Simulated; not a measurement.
# PH₃+ (doublet): correlated methods under varied settings at a displaced geometry (v1)

What do other methods and options give for PH₃+ (doublet) at this geometry, and how long do they take?

Computed with an electronic-structure code, Gaussian basis. Level: the settings change from run to run.

15 further runs of the same task are left out: 7 that didn't finish, 8 set aside as unsound or not needed.

### 1 What is computed

The geometry is a PBE0/def2-TZVP stationary point (not a proven minimum) with its atoms shifted at random (size 0.040 Å).

4 atoms, charge 1, spin multiplicity 2.

Atoms are counted from 1 here; the program's logs count them from 0.

Bond lengths: P1–H2 1.401 Å, P1–H3 1.406 Å, P1–H4 1.442 Å. Angles: H2–P1–H3 112.7°, H2–P1–H4 114.9°, H3–P1–H4 115.7°.

### 2 MP2 on ROHF/6-31G

in.yaml

```yaml
crystal:
  periodic: [false, false, false]
  atoms:
    - {symbol: P, position_ang: [0.000357, -0.000263, -0.030306]}
    - {symbol: H, position_ang: [1.353496, -0.001855, 0.332157]}
    - {symbol: H, position_ang: [-0.643001, 1.209734, 0.283047]}
    - {symbol: H, position_ang: [-0.721453, -1.199782, 0.316094]}
basis:
  gaussian: {orbitals: 6-31G}
total_charge: 1
magnetization: {spin_polarized: false, initial_magnetization: 1}
correlation: {method: mp2, electrons: valence}
```

The run is started by

```sh
dft run in.yaml --threads 1 --pin off --events-out ev --progress --plain --max-ram 2393MiB
```

Output:

```text
Functional definition: HF
  name "HF"
  cite "Fock, Z. Phys. 61, 126 (1930) doi:10.1007/BF01340294"
  parent pbe
  exchange = exact_x
  correlation = 0
236 factors; integrals over basis functions are off by at most 2.5e-4 eV
mean field evaluation 1: about -9308.1632 eV, gradient 7.8e0 eV
mean field evaluation 2: about -9308.1643 eV, gradient 7.8e0 eV
mean field evaluation 4: about -9308.4522 eV, gradient 2.6e-1 eV
mean field evaluation 8: about -9308.4527 eV, gradient 1.8e-6 eV
mean field -9308.45270632 eV, -342.0793274614 hartree, gradient 8.4e-7 eV, S^2 0.750000; 0 other end points of the search recorded, 0 dependent functions left out
mean field evaluation 16: about -9308.4931 eV, gradient 3.1e-1 eV
5 core orbitals not correlated: weight in the atoms' cores, before any rotation towards them, 1.000 or more for the frozen orbitals, at most 0.000 for the correlated occupied ones
reference -9308.45270632 eV, -342.0793274614 hartree; 4, 3 occupied and 10, 11 virtual orbitals, 236 factors
second order -1.42713371 eV of doubles, -0.01895945 eV of singles
Total energy: -9309.89879948 eV, -342.1324704048 hartree
```

Run time: 0.18 s. Hardware: 1 thread of Arm Neoverse N1, shared host.

### 3 HF/6-31G

Changes to in.yaml since step 2:

```diff
@@ -11,2 +11,4 @@
 magnetization: {spin_polarized: false, initial_magnetization: 1}
-correlation: {method: mp2, electrons: valence}
+hamiltonian: {xc: hf}
+accuracy: high
+output: {forces: true, orbitals: {seedname: orbitals}}
```

Launched as before.

Output (excerpt; [...] marks lines left out):

```text
Functional definition: HF
  name "HF"
  cite "Fock, Z. Phys. 61, 126 (1930) doi:10.1007/BF01340294"
  parent pbe
[...]
408 factors; integrals over basis functions are off by at most 3.7e-9 eV
[...]
mean field -9308.45281453 eV, -342.0793314379 hartree, gradient 2.6e-8 eV, S^2 0.750000; 0 other end points of the search recorded, 0 dependent functions left out
[...]
reference -9308.45281453 eV, -342.0793314379 hartree; 9, 8 occupied and 10, 11 virtual orbitals, 408 factors
Total energy: -9308.45281453 eV, -342.0793314379 hartree
Atom 0 at     0.000357    -0.000263    -0.030306 Å, force    -0.404961    -0.553870     0.255624 eV/Å
Atom 1 at     1.353496    -0.001855     0.332157 Å, force    -0.041422    -0.083432    -0.019944 eV/Å
Atom 2 at    -0.643001     1.209734     0.283047 Å, force    -0.021979    -0.196693    -0.035573 eV/Å
Atom 3 at    -0.721453    -1.199782     0.316094 Å, force     0.468361     0.833994    -0.200107 eV/Å
Dipole moment:    -0.007013    -0.005661     0.085332 e Å
```

Wall time 0.42 s (1 thread of Arm Neoverse N1, shared host).

### 4 CCSD on ROHF/def2-SVPD

Changes to in.yaml since step 3:

```diff
@@ -8,7 +8,6 @@
 basis:
-  gaussian: {orbitals: 6-31G}
+  gaussian: {orbitals: def2-SVPD}
 total_charge: 1
 magnetization: {spin_polarized: false, initial_magnetization: 1}
-hamiltonian: {xc: hf}
-accuracy: high
-output: {forces: true, orbitals: {seedname: orbitals}}
+correlation: {method: ccsd, electrons: outside_noble_gas}
+scf: {lower_state_search: off}
```

Same command.

Output (excerpt; [...] marks lines left out):

```text
Functional definition: HF
  name "HF"
  cite "Fock, Z. Phys. 61, 126 (1930) doi:10.1007/BF01340294"
  parent pbe
[...]
457 factors; integrals over basis functions are off by at most 1.2e-3 eV
[...]
mean field -9307.60421209 eV, -342.0481458736 hartree, gradient 9.6e-7 eV, S^2 0.750000; 0 other end points of the search recorded, 0 dependent functions left out
5 core orbitals not correlated: weight in the atoms' cores, before any rotation towards them, 1.000 or more for the frozen orbitals, at most 0.000 for the correlated occupied ones
reference -9307.60421209 eV, -342.0481458736 hartree; 4, 3 occupied and 39, 40 virtual orbitals, 457 factors
second order -2.96102907 eV of doubles, -0.04438351 eV of singles
cycle   1  -3.54333246 eV  change   -5.4e-1 eV  update   5.2e-2
[...]
cycle   9  -3.74514242 eV  change    3.9e-6 eV  update   5.8e-6
Total energy: -9311.34935451 eV, -342.1857773190 hartree
Checks for a lower state left out: stability, starts, cluster_reference, orbital_swaps, neighbouring_geometries, increment
```

Wall time 0.87 s (1 thread of Arm Neoverse N1, shared host).

From the report: correlation -3.7451 eV; T1 0.019; largest double amplitude 0.03.

### 5 CCSD(T) on UHF/6-31G

Changes to in.yaml since step 4:

```diff
@@ -8,6 +8,6 @@
 basis:
-  gaussian: {orbitals: def2-SVPD}
+  gaussian: {orbitals: 6-31G}
 total_charge: 1
-magnetization: {spin_polarized: false, initial_magnetization: 1}
-correlation: {method: ccsd, electrons: outside_noble_gas}
-scf: {lower_state_search: off}
+magnetization: {spin_polarized: true, initial_magnetization: 1}
+correlation: {method: ccsd_t, electrons: all}
+output: {forces: true}
```

Same command.

Output (excerpt; [...] marks lines left out):

```text
Functional definition: HF
  name "HF"
  cite "Fock, Z. Phys. 61, 126 (1930) doi:10.1007/BF01340294"
  parent pbe
[...]
236 factors; integrals over basis functions are off by at most 2.5e-4 eV
[...]
mean field -9308.49595871 eV, -342.0809169574 hartree, gradient 8.2e-7 eV, S^2 0.758745; 0 other end points of the search recorded, 0 dependent functions left out
reference -9308.49595871 eV, -342.0809169574 hartree; 9, 8 occupied and 10, 11 virtual orbitals, 236 factors
second order -1.50811767 eV of doubles, -0.00000000 eV of singles
cycle   1  -1.85997632 eV  change   -3.5e-1 eV  update   4.8e-2
[...]
cycle  10  -2.05107946 eV  change   -8.1e-7 eV  update   1.6e-6
perturbative correction -0.02116047 eV, -0.0007776330 hartree
[...]
Total energy: -9310.56819864 eV, -342.1570703702 hartree
Atom 0 at     0.000357    -0.000263    -0.030306 Å, force    -0.413057    -0.564506    -0.010814 eV/Å
Atom 1 at     1.353496    -0.001855     0.332157 Å, force     0.512688    -0.077110     0.079465 eV/Å
Atom 2 at    -0.643001     1.209734     0.283047 Å, force    -0.274917     0.302628     0.042367 eV/Å
Atom 3 at    -0.721453    -1.199782     0.316094 Å, force     0.175286     0.338988    -0.111018 eV/Å
Dipole moment:    -0.005334    -0.003809     0.077501 e Å
```

It took 1.1 s on 1 thread of Arm Neoverse N1, shared host.

From the report: ⟨S²⟩ of the determinant 0.759 (pure doublet: 0.75); correlation -2.0722 eV; T1 0.004; largest double amplitude 0.06.

### 6 CASCI(5,5)/6-31G

Changes to in.yaml since step 5:

```diff
@@ -8,6 +8,8 @@
 basis:
-  gaussian: {orbitals: 6-31G}
+  gaussian: {orbitals: 6-31G, fitting: {mean_field: def2-universal-jkfit}}
 total_charge: 1
-magnetization: {spin_polarized: true, initial_magnetization: 1}
-correlation: {method: ccsd_t, electrons: all}
+magnetization: {spin_polarized: false, initial_magnetization: 1}
+correlation: {active_space: {window: {electrons: 5, orbitals: 5}, fixed_orbitals: true}}
+accuracy: high
+scf: {lower_state_search: full}
 output: {forces: true}
```

Launched as before.

Output (excerpt; [...] marks lines left out):

```text
Functional definition: HF
  name "HF"
  cite "Fock, Z. Phys. 61, 126 (1930) doi:10.1007/BF01340294"
  parent pbe
[...]
182 factors; integrals over basis functions are off by at most 9.3e-2 eV
[...]
mean field -9308.45264785 eV, -342.0793253128 hartree, gradient 6.3e-9 eV, S^2 0.750000; 3 other end points of the search recorded, 0 dependent functions left out
reference -9308.45264785 eV, -342.0793253128 hartree; 9, 8 occupied and 10, 11 virtual orbitals, 182 factors
state -9308.69192145 eV, -342.0881184551 hartree
[...]
Total energy: -9308.69192145 eV, -342.0881184551 hartree
Atom 0 at     0.000357    -0.000263    -0.030306 Å, force    -0.332274    -0.496413     0.095630 eV/Å
Atom 1 at     1.353496    -0.001855     0.332157 Å, force     0.031391     0.053223     0.021187 eV/Å
Atom 2 at    -0.643001     1.209734     0.283047 Å, force     0.045191    -0.053480     0.014314 eV/Å
Atom 3 at    -0.721453    -1.199782     0.316094 Å, force     0.255692     0.496670    -0.131130 eV/Å
Dipole moment:     0.000048     0.006339     0.081051 e Å
```

It took 0.21 s on 1 thread of Arm Neoverse N1, shared host.

From the report: 100 determinants; active occupations 1.99, 1.99, 1.00, 0.01, 0.01.

### 7 CISDT/6-31G

in.yaml

```yaml
crystal:
  periodic: [false, false, false]
  atoms:
    - {symbol: P, position_ang: [0.000357, -0.000263, -0.030306]}
    - {symbol: H, position_ang: [1.353496, -0.001855, 0.332157]}
    - {symbol: H, position_ang: [-0.643001, 1.209734, 0.283047]}
    - {symbol: H, position_ang: [-0.721453, -1.199782, 0.316094]}
basis:
  gaussian: {orbitals: 6-31G}
total_charge: 1
magnetization: {spin_polarized: false, initial_magnetization: 1}
correlation: {active_space: {ras: {orbitals: [3, 1, 10], electrons: 7, max_holes: 3, max_particles: 3}, fixed_orbitals: true}}
output: {forces: true}
```

Launched as before.

Output (excerpt; [...] marks lines left out):

```text
Functional definition: HF
  name "HF"
  cite "Fock, Z. Phys. 61, 126 (1930) doi:10.1007/BF01340294"
  parent pbe
[...]
236 factors; integrals over basis functions are off by at most 2.5e-4 eV
[...]
mean field -9308.45270632 eV, -342.0793274614 hartree, gradient 8.4e-7 eV, S^2 0.750000; 0 other end points of the search recorded, 0 dependent functions left out
reference -9308.45270632 eV, -342.0793274614 hartree; 9, 8 occupied and 10, 11 virtual orbitals, 236 factors
state -9310.43869600 eV, -342.1523112360 hartree
[...]
Total energy: -9310.43869600 eV, -342.1523112360 hartree
Atom 0 at     0.000357    -0.000263    -0.030306 Å, force    -0.413033    -0.563825     0.028196 eV/Å
Atom 1 at     1.353496    -0.001855     0.332157 Å, force     0.474708    -0.077541     0.065779 eV/Å
Atom 2 at    -0.643001     1.209734     0.283047 Å, force    -0.257332     0.268290     0.030121 eV/Å
Atom 3 at    -0.721453    -1.199782     0.316094 Å, force     0.195657     0.373076    -0.124096 eV/Å
Dipole moment:    -0.005395    -0.003906     0.076976 e Å
```

Run time: 0.75 s. Hardware: 1 thread of Arm Neoverse N1, shared host.

From the report: 23,564 determinants.

### 8 CISD/aug-cc-pVDZ

in.yaml

```yaml
crystal:
  periodic: [false, false, false]
  atoms:
    - {symbol: P, position_ang: [0.000357, -0.000263, -0.030306]}
    - {symbol: H, position_ang: [1.353496, -0.001855, 0.332157]}
    - {symbol: H, position_ang: [-0.643001, 1.209734, 0.283047]}
    - {symbol: H, position_ang: [-0.721453, -1.199782, 0.316094]}
basis:
  gaussian: {orbitals: aug-cc-pVDZ}
total_charge: 1
magnetization: {spin_polarized: false, initial_magnetization: 1}
correlation: {active_space: {ras: {orbitals: [3, 1, 45], electrons: 7, max_holes: 2, max_particles: 2}, fixed_orbitals: true}}
```

Launched as before.

Output:

```text
Functional definition: HF
  name "HF"
  cite "Fock, Z. Phys. 61, 126 (1930) doi:10.1007/BF01340294"
  parent pbe
  exchange = exact_x
  correlation = 0
529 factors; integrals over basis functions are off by at most 1.1e-3 eV
mean field evaluation 1: about -9309.8148 eV, gradient 1.0e1 eV
mean field evaluation 2: about -9309.8143 eV, gradient 1.0e1 eV
mean field evaluation 4: about -9310.4494 eV, gradient 7.6e-1 eV
mean field evaluation 8: about -9310.4578 eV, gradient 1.0e-3 eV
mean field -9310.45781500 eV, -342.1530138462 hartree, gradient 1.9e-6 eV, S^2 0.750000; 0 other end points of the search recorded, 0 dependent functions left out
reference -9310.45781500 eV, -342.1530138462 hartree; 9, 8 occupied and 45, 46 virtual orbitals, 529 factors
state -9314.04792686 eV, -342.2849480238 hartree
Total energy: -9314.04792686 eV, -342.2849480238 hartree
```

Run time: 2.8 s. Hardware: 1 thread of Arm Neoverse N1, shared host.

From the report: 49,189 determinants.

### 9 HF/6-31G

Changes to in.yaml since step 8:

```diff
@@ -8,5 +8,6 @@
 basis:
-  gaussian: {orbitals: aug-cc-pVDZ}
+  gaussian: {orbitals: 6-31G}
 total_charge: 1
 magnetization: {spin_polarized: false, initial_magnetization: 1}
-correlation: {active_space: {ras: {orbitals: [3, 1, 45], electrons: 7, max_holes: 2, max_particles: 2}, fixed_orbitals: true}}
+hamiltonian: {xc: hf}
+output: {forces: true, orbitals: {seedname: orbitals}}
```

The command is unchanged.

Output (excerpt; [...] marks lines left out):

```text
Functional definition: HF
  name "HF"
  cite "Fock, Z. Phys. 61, 126 (1930) doi:10.1007/BF01340294"
  parent pbe
[...]
236 factors; integrals over basis functions are off by at most 2.5e-4 eV
[...]
mean field -9308.45270632 eV, -342.0793274614 hartree, gradient 1.7e-5 eV, S^2 0.750000; 0 other end points of the search recorded, 0 dependent functions left out
[...]
reference -9308.45270632 eV, -342.0793274614 hartree; 9, 8 occupied and 10, 11 virtual orbitals, 236 factors
Total energy: -9308.45270632 eV, -342.0793274614 hartree
Atom 0 at     0.000357    -0.000263    -0.030306 Å, force    -0.404955    -0.553857     0.255690 eV/Å
Atom 1 at     1.353496    -0.001855     0.332157 Å, force    -0.041418    -0.083426    -0.019967 eV/Å
Atom 2 at    -0.643001     1.209734     0.283047 Å, force    -0.021974    -0.196683    -0.035597 eV/Å
Atom 3 at    -0.721453    -1.199782     0.316094 Å, force     0.468347     0.833966    -0.200127 eV/Å
Dipole moment:    -0.007014    -0.005661     0.085334 e Å
```

Wall time 0.24 s (1 thread of Arm Neoverse N1, shared host).

### 10 MRCISD+Q(3,2)/6-31G

Changes to in.yaml since step 9:

```diff
@@ -11,3 +11,2 @@
 magnetization: {spin_polarized: false, initial_magnetization: 1}
-hamiltonian: {xc: hf}
-output: {forces: true, orbitals: {seedname: orbitals}}
+correlation: {method: fic_mrcisd_q, electrons: all, active_space: {window: {electrons: 3, orbitals: 2}}}
```

Same command.

Output (excerpt; [...] marks lines left out):

```text
Functional definition: HF
  name "HF"
  cite "Fock, Z. Phys. 61, 126 (1930) doi:10.1007/BF01340294"
  parent pbe
[...]
236 factors; integrals over basis functions are off by at most 2.5e-4 eV
[...]
mean field -9308.45270632 eV, -342.0793274614 hartree, gradient 8.4e-7 eV, S^2 0.750000; 0 other end points of the search recorded, 0 dependent functions left out
reference -9308.45270632 eV, -342.0793274614 hartree; 9, 8 occupied and 10, 11 virtual orbitals, 236 factors
state -9308.45270632 eV, -342.0793274614 hartree
contracted CI cycle   1: correlation 0.00000000 eV, 0.0000000000 hartree, residual 1.09e1 eV
contracted CI cycle   2: correlation -1.94116553 eV, -0.0713365173 hartree, residual 2.66e0 eV
contracted CI cycle   3: correlation -2.02683739 eV, -0.0744849001 hartree, residual 7.94e-1 eV
contracted CI cycle   4: correlation -2.03244477 eV, -0.0746909676 hartree, residual 1.50e-1 eV
contracted CI cycle   5: correlation -2.03275078 eV, -0.0747022132 hartree, residual 3.46e-2 eV
contracted CI cycle   6: correlation -2.03276606 eV, -0.0747027747 hartree, residual 7.83e-3 eV
contracted CI cycle   7: correlation -2.03276672 eV, -0.0747027992 hartree, residual 2.41e-3 eV
contracted CI cycle   8: correlation -2.03276677 eV, -0.0747028010 hartree, residual 6.77e-4 eV
state -9308.45270632 eV, -342.0793274614 hartree; corrected -9310.58833381 eV, -342.1578103239 hartree
WARN: 1 active orbitals are nearly empty or full. The corrections depend on them more than the energy does, and are more stable in an active space without them
Total energy: -9310.58833381 eV, -342.1578103239 hartree
```

Run time: 0.45 s. Hardware: 1 thread of Arm Neoverse N1, shared host.

From the report: 2 determinants; active occupations 2.00, 1.00. The report marks this result as in doubt.

### 11 All runs side by side

Where basis and cores are those of an earlier FCI/6-31G run (-9310.4896 eV), and the state is the same kind, the miss against it is given. † marks a result that the program doubts.

```tsv
level	correlated	functions	energy (eV)	from FCI (meV)	time
MP2 on ROHF/6-31G	valence	19	-9309.8988	590.8	0.18 s
HF/6-31G		19	-9308.4528	2036.8	0.42 s
CCSD on ROHF/def2-SVPD	outside noble gas	48	-9311.3494		0.87 s
CCSD(T) on UHF/6-31G	all	19	-9310.5682		1.1 s
CASCI(5,5)/6-31G		19	-9308.6919	1797.7	0.21 s
CISDT/6-31G	outside noble gas	19	-9310.4387	50.9	0.75 s
CISD/aug-cc-pVDZ	outside noble gas	54	-9314.0479		2.8 s
HF/6-31G		19	-9308.4527	2036.9	0.24 s
MRCISD+Q(3,2)/6-31G †	all	19	-9310.5883		0.45 s
```

### 12 Results

| quantity | value |
| --- | --- |
| runs | 9 |
| quickest | MP2 on ROHF/6-31G, 0.18 s |
| slowest | CISD/aug-cc-pVDZ, 2.8 s |

In words: Total energies in different bases, with other cores or another treatment of relativity can't be set against each other. CISD/aug-cc-pVDZ took 15 times as long as MP2 on ROHF/6-31G; the jobs differ in more than the method. Among the correlated runs with a miss given, it spans +51 to +591 meV. Hartree-Fock, CASSCF and CASCI lack dynamic correlation by design.
